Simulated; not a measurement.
# AlSiH (triplet): PBE, r2SCAN, PBE0, B3LYP over vertical spin and charge gaps and displaced geometries, cc-pVDZ, part 2 of 3

Gaussian basis; cc-pVDZ, all electrons in the functionals. The steps go on from the part before.

### 13 r2SCAN, charge 1, quartet

Contents of in.yaml:

```yaml
crystal:
  periodic: [false, false, false]
  atoms:
    - {symbol: Si, position_ang: [0.000000, 0.000000, 2.088600]}
    - {symbol: Al, position_ang: [0.000000, 0.000000, -0.244867]}
    - {symbol: H, position_ang: [0.000000, 0.000000, -1.843733]}
basis:
  gaussian: {orbitals: cc-pVDZ}
total_charge: 1
magnetization: {spin_polarized: true, initial_magnetization: 3}
hamiltonian: {xc: {name: r2SCAN}}
output: {forces: true}
```

Launch:

```sh
$ dft run in.yaml --threads 1 --pin off --events-out ev --progress --plain --max-ram 2393MiB
```

The program printed:

```text
Functional definition: r2SCAN
  name "r2SCAN"
  cite "Furness, Kaplan, Ning, Perdew & Sun, J. Phys. Chem. Lett. 11, 8208 (2020) doi:10.1021/acs.jpclett.0c02405"
  cite "Furness, Kaplan, Ning, Perdew & Sun, J. Phys. Chem. Lett. 11, 9248 (2020) doi:10.1021/acs.jpclett.0c03077"
  parent r2scan
  parameter k0 = 0.174
  parameter k1 = 0.065
  parameter a1 = 4.9479
  exchange = r2scan_x(k0 = k0, k1 = k1, a1 = a1)
  correlation = r2scan_c
409 factors; integrals over basis functions are off by at most 1.0e-3 eV
mean field evaluation 1: about -14477.4012 eV, gradient 8.3e0 eV
mean field evaluation 2: about -14477.8662 eV, gradient 4.8e0 eV
mean field evaluation 4: about -14478.1022 eV, gradient 5.4e-1 eV
mean field evaluation 8: about -14478.1054 eV, gradient 1.2e-2 eV
mean field evaluation 16: about -14478.1054 eV, gradient 3.6e-5 eV
mean field -14478.10539357 eV, -532.0605596014 hartree, gradient 3.6e-5 eV, S^2 3.753426; 0 other end points of the search recorded, 0 dependent functions left out
the calculation of the forces begins
reference -14478.10540713 eV, -532.0605600999 hartree; 15, 12 occupied and 26, 29 virtual orbitals, 409 factors
Total energy: -14478.10540713 eV, -532.0605600999 hartree
Atom 0 at     0.000000     0.000000     2.088600 Å, force     0.000000    -0.000000    -0.268989 eV/Å
Atom 1 at     0.000000     0.000000    -0.244867 Å, force    -0.000000     0.000000    -0.111662 eV/Å
Atom 2 at     0.000000     0.000000    -1.843733 Å, force     0.000000    -0.000000     0.380651 eV/Å
Dipole moment:    -0.000000     0.000000    -0.259587 e Å
```

Run time: 2.9 s. Hardware: 1 thread of Arm Neoverse V1, shared host.

From the report: ⟨S²⟩ of the determinant 3.753 (pure quartet: 3.75).

From charge 0, triplet: +8.249 eV.

### 14 r2SCAN, displaced geometry v1

Contents of in.yaml:

```yaml
crystal:
  periodic: [false, false, false]
  atoms:
    - {symbol: Si, position_ang: [-0.015433, -0.009008, 2.110240]}
    - {symbol: Al, position_ang: [-0.016266, -0.025151, -0.234380]}
    - {symbol: H, position_ang: [0.031698, 0.034159, -1.875860]}
basis:
  gaussian: {orbitals: cc-pVDZ}
magnetization: {spin_polarized: true, initial_magnetization: 2}
hamiltonian: {xc: {name: r2SCAN}}
output: {forces: true}
```

Same command.

The program printed:

```text
Functional definition: r2SCAN
  name "r2SCAN"
  cite "Furness, Kaplan, Ning, Perdew & Sun, J. Phys. Chem. Lett. 11, 8208 (2020) doi:10.1021/acs.jpclett.0c02405"
  cite "Furness, Kaplan, Ning, Perdew & Sun, J. Phys. Chem. Lett. 11, 9248 (2020) doi:10.1021/acs.jpclett.0c03077"
  parent r2scan
  parameter k0 = 0.174
  parameter k1 = 0.065
  parameter a1 = 4.9479
  exchange = r2scan_x(k0 = k0, k1 = k1, a1 = a1)
  correlation = r2scan_c
409 factors; integrals over basis functions are off by at most 9.4e-4 eV
mean field evaluation 1: about -14485.6909 eV, gradient 7.7e0 eV
mean field evaluation 2: about -14485.0380 eV, gradient 1.1e1 eV
mean field evaluation 4: about -14486.3467 eV, gradient 4.3e-1 eV
mean field evaluation 8: about -14486.3485 eV, gradient 2.3e-2 eV
mean field evaluation 16: about -14486.3486 eV, gradient 6.3e-5 eV
mean field -14486.34855962 eV, -532.3634903663 hartree, gradient 6.3e-5 eV, S^2 2.015622; 0 other end points of the search recorded, 0 dependent functions left out
the calculation of the forces begins
reference -14486.34857253 eV, -532.3634908409 hartree; 15, 13 occupied and 26, 28 virtual orbitals, 409 factors
Total energy: -14486.34857253 eV, -532.3634908409 hartree
Atom 0 at    -0.015433    -0.009008     2.110240 Å, force    -0.007766    -0.010770     0.082648 eV/Å
Atom 1 at    -0.016266    -0.025151    -0.234380 Å, force     0.030096     0.040808    -0.465802 eV/Å
Atom 2 at     0.031698     0.034159    -1.875860 Å, force    -0.022329    -0.030038     0.383155 eV/Å
Dipole moment:    -0.005522    -0.010367    -0.366628 e Å
```

Run time: 2.9 s. Hardware: 1 thread of Arm Neoverse V1, shared host.

From the report: ⟨S²⟩ of the determinant 2.016 (pure triplet: 2.00).

From charge 0, triplet: +0.006 eV.

### 15 r2SCAN, displaced geometry v2

Contents of in.yaml:

```yaml
crystal:
  periodic: [false, false, false]
  atoms:
    - {symbol: Si, position_ang: [0.084376, 0.005225, 2.083598]}
    - {symbol: Al, position_ang: [-0.080498, 0.013599, -0.238276]}
    - {symbol: H, position_ang: [-0.003878, -0.018825, -1.845322]}
basis:
  gaussian: {orbitals: cc-pVDZ}
magnetization: {spin_polarized: true, initial_magnetization: 2}
hamiltonian: {xc: {name: r2SCAN}}
```

Same command.

The program printed, shortened:

```text
Functional definition: r2SCAN
  name "r2SCAN"
  cite "Furness, Kaplan, Ning, Perdew & Sun, J. Phys. Chem. Lett. 11, 8208 (2020) doi:10.1021/acs.jpclett.0c02405"
  cite "Furness, Kaplan, Ning, Perdew & Sun, J. Phys. Chem. Lett. 11, 9248 (2020) doi:10.1021/acs.jpclett.0c03077"
  parent r2scan
[...]
409 factors; integrals over basis functions are off by at most 9.8e-4 eV
[...]
mean field -14486.34878753 eV, -532.3634987420 hartree, gradient 7.8e-5 eV, S^2 2.016015; 0 other end points of the search recorded, 0 dependent functions left out
reference -14486.34880045 eV, -532.3634992166 hartree; 15, 13 occupied and 26, 28 virtual orbitals, 409 factors
Total energy: -14486.34880045 eV, -532.3634992166 hartree
```

Wall time 2.6 s (1 thread of Arm Neoverse V1, shared host).

From the report: ⟨S²⟩ of the determinant 2.016 (pure triplet: 2.00).

From charge 0, triplet: +0.005 eV.

### 16 PBE0, charge 0, triplet

Contents of in.yaml:

```yaml
crystal:
  periodic: [false, false, false]
  atoms:
    - {symbol: Si, position_ang: [0.000000, 0.000000, 2.088600]}
    - {symbol: Al, position_ang: [0.000000, 0.000000, -0.244867]}
    - {symbol: H, position_ang: [0.000000, 0.000000, -1.843733]}
basis:
  gaussian: {orbitals: cc-pVDZ}
magnetization: {spin_polarized: true, initial_magnetization: 2}
hamiltonian: {xc: {name: PBE0}}
output: {orbitals: {seedname: orbitals}}
```

Same command.

The program printed, shortened:

```text
Functional definition: PBE0
  name "PBE0"
  cite "Adamo & Barone, J. Chem. Phys. 110, 6158 (1999) doi:10.1063/1.478522"
  cite "Perdew, Burke & Ernzerhof, Phys. Rev. Lett. 77, 3865 (1996) doi:10.1103/PhysRevLett.77.3865"
  parent pbe
[...]
409 factors; integrals over basis functions are off by at most 1.0e-3 eV
[...]
mean field -14481.49294729 eV, -532.1850499043 hartree, gradient 3.3e-5 eV, S^2 2.008140; 0 other end points of the search recorded, 0 dependent functions left out
reference -14481.49297249 eV, -532.1850508307 hartree; 15, 13 occupied and 26, 28 virtual orbitals, 409 factors
Total energy: -14481.49297249 eV, -532.1850508307 hartree
```

It took 1.6 s on 1 thread of Arm Neoverse V1, shared host.

From the report: ⟨S²⟩ of the determinant 2.008 (pure triplet: 2.00).

### 17 PBE0, charge 0, singlet

Changes to in.yaml since step 16:

```diff
@@ -8,3 +8,3 @@
   gaussian: {orbitals: cc-pVDZ}
-magnetization: {spin_polarized: true, initial_magnetization: 2}
+magnetization: {spin_polarized: true, initial_magnetization: 0}
 hamiltonian: {xc: {name: PBE0}}
```

Same command.

The program printed, shortened:

```text
Functional definition: PBE0
  name "PBE0"
  cite "Adamo & Barone, J. Chem. Phys. 110, 6158 (1999) doi:10.1063/1.478522"
  cite "Perdew, Burke & Ernzerhof, Phys. Rev. Lett. 77, 3865 (1996) doi:10.1103/PhysRevLett.77.3865"
  parent pbe
[...]
409 factors; integrals over basis functions are off by at most 1.0e-3 eV
[...]
mean field -14481.27458577 eV, -532.1770252667 hartree, gradient 1.3e-5 eV, S^2 1.008765; 5 other end points of the search recorded, 0 dependent functions left out
reference -14481.27460960 eV, -532.1770261423 hartree; 14, 14 occupied and 27, 27 virtual orbitals, 409 factors
Total energy: -14481.27460960 eV, -532.1770261423 hartree
```

It took 6.5 s on 1 thread of Arm Neoverse V1, shared host.

From the report: ⟨S²⟩ of the determinant 1.009 (pure singlet: 0.00). The determinant of PBE0 (⟨S²⟩ 1.01) is far from a pure spin state, so its energy mixes those of several spin states; that is harmless only where they are near-degenerate.

From charge 0, triplet: +0.218 eV.

### 18 PBE0, charge 0, quintet

Changes to in.yaml since step 17:

```diff
@@ -8,4 +8,4 @@
   gaussian: {orbitals: cc-pVDZ}
-magnetization: {spin_polarized: true, initial_magnetization: 0}
+magnetization: {spin_polarized: true, initial_magnetization: 4}
 hamiltonian: {xc: {name: PBE0}}
-output: {orbitals: {seedname: orbitals}}
+output: {forces: true, orbitals: {seedname: orbitals}}
```

Same command.

The program printed:

```text
Functional definition: PBE0
  name "PBE0"
  cite "Adamo & Barone, J. Chem. Phys. 110, 6158 (1999) doi:10.1063/1.478522"
  cite "Perdew, Burke & Ernzerhof, Phys. Rev. Lett. 77, 3865 (1996) doi:10.1103/PhysRevLett.77.3865"
  parent pbe
  parameter a = 0.25
  parameter kappa = 0.804
  parameter beta = 0.06672455060314922
  exchange = (1 - a)*pbe_x(kappa = kappa, mu = beta*pi^2/3) + a*exact_x
  correlation = pbe_c(beta = beta)
409 factors; integrals over basis functions are off by at most 1.0e-3 eV
mean field evaluation 1: about -14477.6854 eV, gradient 6.1e0 eV
mean field evaluation 2: about -14477.9890 eV, gradient 2.5e0 eV
mean field evaluation 4: about -14478.0621 eV, gradient 2.8e-1 eV
mean field evaluation 8: about -14478.1047 eV, gradient 3.5e-2 eV
mean field evaluation 16: about -14478.1048 eV, gradient 8.8e-5 eV
mean field evaluation 32: about -14478.6051 eV, gradient 2.7e-4 eV
mean field evaluation 64: about -14478.4463 eV, gradient 8.4e-1 eV
mean field -14478.60514746 eV, -532.0789252182 hartree, gradient 8.5e-6 eV, S^2 6.004008; 6 other end points of the search recorded, 0 dependent functions left out
the calculation of the forces begins
reference -14478.60517361 eV, -532.0789261789 hartree; 16, 12 occupied and 25, 29 virtual orbitals, 409 factors
Total energy: -14478.60517361 eV, -532.0789261789 hartree
Atom 0 at     0.000000     0.000000     2.088600 Å, force     0.000000     0.000000     0.963555 eV/Å
Atom 1 at     0.000000     0.000000    -0.244867 Å, force    -0.000000    -0.000000    -1.315647 eV/Å
Atom 2 at     0.000000     0.000000    -1.843733 Å, force     0.000000    -0.000000     0.352091 eV/Å
Dipole moment:    -0.000000     0.000000     0.166673 e Å
```

It took 4.9 s on 1 thread of Arm Neoverse V1, shared host.

From the report: ⟨S²⟩ of the determinant 6.004 (pure quintet: 6.00).

From charge 0, triplet: +2.888 eV.

### 19 PBE0, charge 1, doublet

Changes to in.yaml since step 18:

```diff
@@ -8,3 +8,4 @@
   gaussian: {orbitals: cc-pVDZ}
-magnetization: {spin_polarized: true, initial_magnetization: 4}
+total_charge: 1
+magnetization: {spin_polarized: true, initial_magnetization: 1}
 hamiltonian: {xc: {name: PBE0}}
```

Same command.

The program printed, shortened:

```text
Functional definition: PBE0
  name "PBE0"
  cite "Adamo & Barone, J. Chem. Phys. 110, 6158 (1999) doi:10.1063/1.478522"
  cite "Perdew, Burke & Ernzerhof, Phys. Rev. Lett. 77, 3865 (1996) doi:10.1103/PhysRevLett.77.3865"
  parent pbe
[...]
409 factors; integrals over basis functions are off by at most 1.0e-3 eV
[...]
mean field -14473.67263360 eV, -531.8976586773 hartree, gradient 6.8e-7 eV, S^2 0.798483; 4 other end points of the search recorded, 0 dependent functions left out
[...]
WARN: the results are in doubt because the forces break the atoms' symmetry
Total energy: -14473.67266063 eV, -531.8976596706 hartree
Atom 0 at     0.000000     0.000000     2.088600 Å, force     0.001195    -0.000000     1.975824 eV/Å
Atom 1 at     0.000000     0.000000    -0.244867 Å, force    -0.002939     0.000000    -2.205804 eV/Å
Atom 2 at     0.000000     0.000000    -1.843733 Å, force     0.001744    -0.000000     0.229980 eV/Å
Dipole moment:    -0.001286     0.000000    -0.275557 e Å
In doubt: the forces break the atoms' symmetry
```

It took 4.8 s on 1 thread of Arm Neoverse V1, shared host.

From the report: ⟨S²⟩ of the determinant 0.798 (pure doublet: 0.75). The program marks this result as in doubt; its last lines say why.

From charge 0, triplet: +7.820 eV.

### 20 PBE0, charge 1, quartet

Changes to in.yaml since step 19:

```diff
@@ -9,3 +9,3 @@
 total_charge: 1
-magnetization: {spin_polarized: true, initial_magnetization: 1}
+magnetization: {spin_polarized: true, initial_magnetization: 3}
 hamiltonian: {xc: {name: PBE0}}
```

Same command.

The program printed:

```text
Functional definition: PBE0
  name "PBE0"
  cite "Adamo & Barone, J. Chem. Phys. 110, 6158 (1999) doi:10.1063/1.478522"
  cite "Perdew, Burke & Ernzerhof, Phys. Rev. Lett. 77, 3865 (1996) doi:10.1103/PhysRevLett.77.3865"
  parent pbe
  parameter a = 0.25
  parameter kappa = 0.804
  parameter beta = 0.06672455060314922
  exchange = (1 - a)*pbe_x(kappa = kappa, mu = beta*pi^2/3) + a*exact_x
  correlation = pbe_c(beta = beta)
409 factors; integrals over basis functions are off by at most 1.0e-3 eV
mean field evaluation 1: about -14472.6255 eV, gradient 7.0e0 eV
mean field evaluation 2: about -14473.0011 eV, gradient 3.3e0 eV
mean field evaluation 4: about -14473.1133 eV, gradient 3.9e-1 eV
mean field evaluation 8: about -14473.1643 eV, gradient 2.7e-2 eV
mean field evaluation 16: about -14473.1644 eV, gradient 2.9e-5 eV
mean field -14473.16435038 eV, -531.8789796132 hartree, gradient 2.9e-5 eV, S^2 3.752684; 0 other end points of the search recorded, 0 dependent functions left out
the calculation of the forces begins
reference -14473.16437902 eV, -531.8789806660 hartree; 15, 12 occupied and 26, 29 virtual orbitals, 409 factors
Total energy: -14473.16437902 eV, -531.8789806660 hartree
Atom 0 at     0.000000     0.000000     2.088600 Å, force    -0.000000    -0.000000    -0.302213 eV/Å
Atom 1 at     0.000000     0.000000    -0.244867 Å, force     0.000000     0.000000    -0.035075 eV/Å
Atom 2 at     0.000000     0.000000    -1.843733 Å, force    -0.000000    -0.000000     0.337288 eV/Å
Dipole moment:    -0.000000     0.000000    -0.293649 e Å
```

Run time: 1.7 s. Hardware: 1 thread of Arm Neoverse V1, shared host.

From the report: ⟨S²⟩ of the determinant 3.753 (pure quartet: 3.75).

From charge 0, triplet: +8.329 eV.

### 21 PBE0, displaced geometry v1

Contents of in.yaml:

```yaml
crystal:
  periodic: [false, false, false]
  atoms:
    - {symbol: Si, position_ang: [-0.015433, -0.009008, 2.110240]}
    - {symbol: Al, position_ang: [-0.016266, -0.025151, -0.234380]}
    - {symbol: H, position_ang: [0.031698, 0.034159, -1.875860]}
basis:
  gaussian: {orbitals: cc-pVDZ}
magnetization: {spin_polarized: true, initial_magnetization: 2}
hamiltonian: {xc: {name: PBE0}}
output: {forces: true, orbitals: {seedname: orbitals}}
```

Launched as before.

The program printed:

```text
Functional definition: PBE0
  name "PBE0"
  cite "Adamo & Barone, J. Chem. Phys. 110, 6158 (1999) doi:10.1063/1.478522"
  cite "Perdew, Burke & Ernzerhof, Phys. Rev. Lett. 77, 3865 (1996) doi:10.1103/PhysRevLett.77.3865"
  parent pbe
  parameter a = 0.25
  parameter kappa = 0.804
  parameter beta = 0.06672455060314922
  exchange = (1 - a)*pbe_x(kappa = kappa, mu = beta*pi^2/3) + a*exact_x
  correlation = pbe_c(beta = beta)
409 factors; integrals over basis functions are off by at most 9.4e-4 eV
mean field evaluation 1: about -14481.0593 eV, gradient 6.1e0 eV
mean field evaluation 2: about -14481.1095 eV, gradient 5.5e0 eV
mean field evaluation 4: about -14481.4478 eV, gradient 2.4e-1 eV
mean field evaluation 8: about -14481.4870 eV, gradient 4.0e-2 eV
mean field evaluation 16: about -14481.4871 eV, gradient 1.5e-4 eV
mean field -14481.48710749 eV, -532.1848352958 hartree, gradient 4.2e-5 eV, S^2 2.008100; 0 other end points of the search recorded, 0 dependent functions left out
the calculation of the forces begins
reference -14481.48713261 eV, -532.1848362187 hartree; 15, 13 occupied and 26, 28 virtual orbitals, 409 factors
Total energy: -14481.48713261 eV, -532.1848362187 hartree
Atom 0 at    -0.015433    -0.009008     2.110240 Å, force    -0.008611    -0.012231     0.046168 eV/Å
Atom 1 at    -0.016266    -0.025151    -0.234380 Å, force     0.032085     0.043942    -0.427838 eV/Å
Atom 2 at     0.031698     0.034159    -1.875860 Å, force    -0.023473    -0.031711     0.381669 eV/Å
Dipole moment:    -0.005395    -0.010221    -0.372642 e Å
```

Wall time 1.6 s (1 thread of Arm Neoverse V1, shared host).

From the report: ⟨S²⟩ of the determinant 2.008 (pure triplet: 2.00).

From charge 0, triplet: +0.006 eV.

(Continued in part 3 of 3.)
